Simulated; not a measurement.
# AlNH (doublet): one geometry, many settings at scale of all distances = 1.509

Aim: run AlNH (doublet) at one geometry under a spread of methods and options, and see what each costs and gives.

Computed with an electronic-structure code, Gaussian basis. Level: the settings change from run to run.

16 further runs of the same task are left out: 5 for a known fault of the program, 10 that didn't finish, 1 set aside as unsound or not needed.

### Step 1. What is computed

The geometry derives from a PBE0/def2-TZVP stationary point (not a proven minimum). All distances are scaled together.

3 atoms, charge 0, spin multiplicity 2.

Atoms are counted from 1 here; the program's logs count them from 0.

No contacts short enough for the rule that draws bonds.

### Step 2. MP2 on UHF/6-31++G**

Input file in.yaml:

```yaml
crystal:
  periodic: [false, false, false]
  atoms:
    - {symbol: Al, position_ang: [0.000000, 0.049308, 0.960517]}
    - {symbol: N, position_ang: [0.000000, -0.160951, -1.652815]}
    - {symbol: H, position_ang: [0.000000, 0.916697, -2.743950]}
basis:
  gaussian: {orbitals: "6-31++G**", fitting: {mean_field: def2-universal-jkfit}, point_charges: [{charge: 1.00, position_ang: [4.150, 0.653, 0.348]}]}
magnetization: {spin_polarized: true, initial_magnetization: 1}
correlation: {method: mp2, electrons: outside_noble_gas}
accuracy: high
```

Started as:

```
dft run in.yaml --threads 1 --pin off --events-out ev --progress --plain --max-ram 2393MiB
```

Log:

```text
Functional definition: HF
  name "HF"
  cite "Fock, Z. Phys. 61, 126 (1930) doi:10.1007/BF01340294"
  parent pbe
  exchange = exact_x
  correlation = 0
223 factors; integrals over basis functions are off by at most 4.2e-1 eV
mean field evaluation 1: about -8069.5534 eV, gradient 2.5e1 eV
mean field evaluation 2: about -8066.5162 eV, gradient 3.4e1 eV
mean field evaluation 4: about -8074.0975 eV, gradient 1.6e0 eV
mean field evaluation 8: about -8074.0504 eV, gradient 1.5e0 eV
mean field evaluation 16: about -8075.7448 eV, gradient 2.0e-8 eV
mean field evaluation 32: about -8075.6475 eV, gradient 1.2e0 eV
mean field evaluation 64: about -8074.5401 eV, gradient 3.1e-4 eV
mean field evaluation 96: about -8074.4695 eV, gradient 3.5e0 eV
mean field -8075.74480277 eV, -296.7781475652 hartree, gradient 2.0e-8 eV, S^2 2.132659; 12 other end points of the search recorded, 0 dependent functions left out
6 core orbitals not correlated: weight in the atoms' cores, before any rotation towards them, 1.000 or more for the frozen orbitals, at most 0.000 for the correlated occupied ones
reference -8075.74480277 eV, -296.7781475652 hartree; 5, 4 occupied and 37, 38 virtual orbitals, 223 factors
second order -3.56197610 eV of doubles, -0.00000000 eV of singles
Total energy: -8079.30677886 eV, -296.9090477723 hartree
```

Run time: 1.2 s. Hardware: 1 thread of Arm Neoverse V1, shared host.

From the report: ⟨S²⟩ of the determinant 2.133 (pure doublet: 0.75). The determinant is far from a pure spin state, so its energy mixes those of several spin states (harmless only where they are near-degenerate, as at dissociation).

### Step 3. BCCD(T)/aug-cc-pVDZ

Input file in.yaml:

```yaml
crystal:
  periodic: [false, false, false]
  atoms:
    - {symbol: Al, position_ang: [0.000000, 0.049308, 0.960517]}
    - {symbol: N, position_ang: [0.000000, -0.160951, -1.652815]}
    - {symbol: H, position_ang: [0.000000, 0.916697, -2.743950]}
basis:
  gaussian: {orbitals: aug-cc-pVDZ}
magnetization: {spin_polarized: true, initial_magnetization: 1}
hamiltonian: {xc: {name: PBE}}
correlation: {method: bccd_t, electrons: outside_noble_gas}
scf: {lower_state_search: full}
```

The command is unchanged.

Log, cut to the lines that bear on the results:

```text
Functional definition: PBE
  name "PBE"
  cite "Perdew, Burke & Ernzerhof, Phys. Rev. Lett. 77, 3865 (1996) doi:10.1103/PhysRevLett.77.3865"
  parent pbe
[...]
586 factors; integrals over basis functions are off by at most 1.3e-3 eV
[...]
mean field -8092.43203300 eV, -297.3913919653 hartree, gradient 2.3e-6 eV, S^2 0.791906; 15 other end points of the search recorded, 0 dependent functions left out
6 core orbitals not correlated: weight in the atoms' cores, before any rotation towards them, 1.000 or more for the frozen orbitals, at most 0.000 for the correlated occupied ones
reference -8074.58542341 eV, -296.7355411599 hartree; 5, 4 occupied and 48, 49 virtual orbitals, 586 factors
second order -6.51203157 eV of doubles, -0.45231405 eV of singles
cycle   1  -6.66419329 eV  change    2.9e-1 eV  update   1.5e-1
[...]
cycle  19  -7.25149684 eV  change    3.2e-6 eV  update   6.5e-6
perturbative correction -0.35202706 eV, -0.0129367559 hartree
Total energy: -8082.18894731 eV, -297.0149655093 hartree
```

It took 17 s on 1 thread of Arm Neoverse V1, shared host.

From the report: ⟨S²⟩ of the determinant 0.792 (pure doublet: 0.75); correlation -7.6035 eV; largest double amplitude 0.05.

### Step 4. BCCD on ROHF/cc-pVDZ

Input file in.yaml:

```yaml
crystal:
  periodic: [false, false, false]
  atoms:
    - {symbol: Al, position_ang: [0.000000, 0.049308, 0.960517]}
    - {symbol: N, position_ang: [0.000000, -0.160951, -1.652815]}
    - {symbol: H, position_ang: [0.000000, 0.916697, -2.743950]}
basis:
  gaussian: {orbitals: cc-pVDZ}
magnetization: {spin_polarized: false, initial_magnetization: 1}
correlation: {method: bccd, electrons: valence}
scf: {omitted_lower_state_checks: [cluster_reference]}
```

The command is unchanged.

Log, cut to the lines that bear on the results:

```text
Functional definition: HF
  name "HF"
  cite "Fock, Z. Phys. 61, 126 (1930) doi:10.1007/BF01340294"
  parent pbe
[...]
365 factors; integrals over basis functions are off by at most 6.4e-4 eV
[...]
mean field -8074.76038980 eV, -296.7419710560 hartree, gradient 1.0e-6 eV, S^2 0.750000; 9 other end points of the search recorded, 0 dependent functions left out
6 core orbitals not correlated: weight in the atoms' cores, before any rotation towards them, 1.000 or more for the frozen orbitals, at most 0.000 for the correlated occupied ones
reference -8074.76038980 eV, -296.7419710560 hartree; 5, 4 occupied and 26, 27 virtual orbitals, 365 factors
second order -5.36598310 eV of doubles, -0.07634007 eV of singles
cycle   1  -5.93385466 eV  change   -4.9e-1 eV  update   1.2e-1
[...]
cycle  21  -6.49175592 eV  change   -7.2e-6 eV  update   9.8e-6
Total energy: -8081.25214572 eV, -296.9805386857 hartree
Checks for a lower state left out: cluster_reference
```

It took 1.4 s on 1 thread of Arm Neoverse V1, shared host.

From the report: correlation -6.4918 eV; largest double amplitude 0.11.

### Step 5. CCSD on ROHF/def2-mTZVP

Changes to in.yaml since step 4:

```diff
@@ -7,5 +7,4 @@
 basis:
-  gaussian: {orbitals: cc-pVDZ}
+  gaussian: {orbitals: def2-mTZVP}
 magnetization: {spin_polarized: false, initial_magnetization: 1}
-correlation: {method: bccd, electrons: valence}
-scf: {omitted_lower_state_checks: [cluster_reference]}
+correlation: {method: ccsd, electrons: all, diis_vectors: 12}
```

The command is unchanged.

Log, cut to the lines that bear on the results:

```text
Functional definition: HF
  name "HF"
  cite "Fock, Z. Phys. 61, 126 (1930) doi:10.1007/BF01340294"
  parent pbe
[...]
382 factors; integrals over basis functions are off by at most 6.3e-4 eV
[...]
mean field -8075.14600756 eV, -296.7561422472 hartree, gradient 8.4e-7 eV, S^2 0.750000; 13 other end points of the search recorded, 0 dependent functions left out
[...]
determinant -8075.14600756 eV, -296.7561422472 hartree, with singles and doubles -8084.11936708 eV, -297.0859071273 hartree
determinant -8074.66694560 eV, -296.7385370450 hartree, with singles and doubles -8083.60099866 eV, -297.0668574391 hartree
determinant -8072.27093248 eV, -296.6504851869 hartree, with singles and doubles -8080.69932744 eV, -296.9602229885 hartree
determinant -8072.19131808 eV, -296.6475594116 hartree, with singles and doubles -8080.73284708 eV, -296.9614548126 hartree
determinant -8072.18695187 eV, -296.6473989562 hartree, with singles and doubles -8080.76604900 eV, -296.9626749606 hartree
determinant -8071.84873267 eV, -296.6349696300 hartree, with singles and doubles -8080.42071962 eV, -296.9499843401 hartree
determinant -8071.83425587 eV, -296.6344376176 hartree, with singles and doubles -8080.53065018 eV, -296.9540242136 hartree
determinant -8075.14600756 eV, -296.7561422472 hartree, with singles and doubles -8084.13016537 eV, -297.0863039570 hartree
determinant -8074.66694560 eV, -296.7385370450 hartree, with singles and doubles -8083.62367433 eV, -297.0676907546 hartree
unrestricted determinant -8076.02430548 eV, -296.7884191006 hartree, S^2 1.9350
reference -8075.14600756 eV, -296.7561422472 hartree; 11, 10 occupied and 33, 34 virtual orbitals, 382 factors
second order -7.93190531 eV of doubles, -0.07464368 eV of singles
cycle   1  -8.98415814 eV  change   -3.3e-7 eV  update   3.8e-6
Total energy: -8084.13016570 eV, -297.0863039691 hartree
```

Run time: 13 s. Hardware: 1 thread of Arm Neoverse V1, shared host.

From the report: correlation -8.9842 eV; T1 0.034; largest double amplitude 0.11.

### Step 6. CCSDT(Q) on ROHF/6-31G

Changes to in.yaml since step 5:

```diff
@@ -7,4 +7,4 @@
 basis:
-  gaussian: {orbitals: def2-mTZVP}
+  gaussian: {orbitals: 6-31G}
 magnetization: {spin_polarized: false, initial_magnetization: 1}
-correlation: {method: ccsd, electrons: all, diis_vectors: 12}
+correlation: {method: ccsdt_q, electrons: valence}
```

Same command.

Log, cut to the lines that bear on the results:

```text
Functional definition: HF
  name "HF"
  cite "Fock, Z. Phys. 61, 126 (1930) doi:10.1007/BF01340294"
  parent pbe
[...]
506 factors; integrals over basis functions are off by at most 5.2e-8 eV
[...]
mean field -8073.84510102 eV, -296.7083348138 hartree, gradient 4.4e-6 eV, S^2 0.750000; 14 other end points of the search recorded, 0 dependent functions left out
[...]
determinant -8073.84510102 eV, -296.7083348138 hartree, with singles and doubles -8078.48471825 eV, -296.8788376021 hartree
determinant -8073.34440663 eV, -296.6899346341 hartree, with singles and doubles -8077.99693734 eV, -296.8609119843 hartree
determinant -8071.17317420 eV, -296.6101433141 hartree, with singles and doubles -8075.19309701 eV, -296.7578727525 hartree
determinant -8071.08832400 eV, -296.6070251270 hartree, with singles and doubles -8075.20205531 eV, -296.7582019642 hartree
determinant -8070.39964820 eV, -296.5817167581 hartree, with singles and doubles -8074.59942367 eV, -296.7360556597 hartree
determinant -8073.84510102 eV, -296.7083348138 hartree, with singles and doubles -8078.50207253 eV, -296.8794753600 hartree
determinant -8073.34440663 eV, -296.6899346341 hartree, with singles and doubles -8078.03522576 eV, -296.8623190578 hartree
[...]
unrestricted determinant -8074.90179791 eV, -296.7471677081 hartree, S^2 2.0557
6 core orbitals not correlated: weight in the atoms' cores, before any rotation towards them, 1.000 or more for the frozen orbitals, at most 0.000 for the correlated occupied ones
reference -8073.84510102 eV, -296.7083348138 hartree; 5, 4 occupied and 13, 14 virtual orbitals, 506 factors
second order -3.64928100 eV of doubles, -0.02074751 eV of singles
cycle   1  -4.01119562 eV  change   -3.4e-1 eV  update   1.4e-1
[...]
cycle  39  -4.86714545 eV  change    5.3e-7 eV  update   9.5e-7
perturbative correction -0.03021042 eV, -0.0011102125 hartree
Total energy: -8078.74245689 eV, -296.8883093225 hartree
```

Run time: 6 s. Hardware: 1 thread of Arm Neoverse V1, shared host.

From the report: correlation -4.8974 eV; T1 0.067; largest double amplitude 0.15.

### Step 7. All runs side by side

Where basis and cores are those of an earlier FCI/6-31G run (-8078.7396 eV), and the state is the same kind, the miss against it is given.

```csv
level,correlated,functions,energy (eV),from FCI (meV),time
MP2 on UHF/6-31++G** (beside a point charge),outside noble gas,48,-8079.3068,,1.2 s
BCCD(T)/aug-cc-pVDZ (on PBE orbitals),outside noble gas,59,-8082.1889,,17 s
BCCD on ROHF/cc-pVDZ,valence,37,-8081.2521,,1.4 s
CCSD on ROHF/def2-mTZVP,all,44,-8084.1302,,13 s
CCSDT(Q) on ROHF/6-31G,valence,24,-8078.7425,-2.9,6 s
```

### Step 8. Summary of results

```
quantity                                                value
    runs                                                    5
quickest  MP2 on UHF/6-31++G** (beside a point charge), 1.2 s
 slowest          BCCD(T)/aug-cc-pVDZ (on PBE orbitals), 17 s
```

Total energies in different bases, with other cores or another treatment of relativity can't be set against each other. BCCD(T)/aug-cc-pVDZ (on PBE orbitals) took 14 times as long as MP2 on UHF/6-31++G** (beside a point charge); the jobs differ in more than the method.
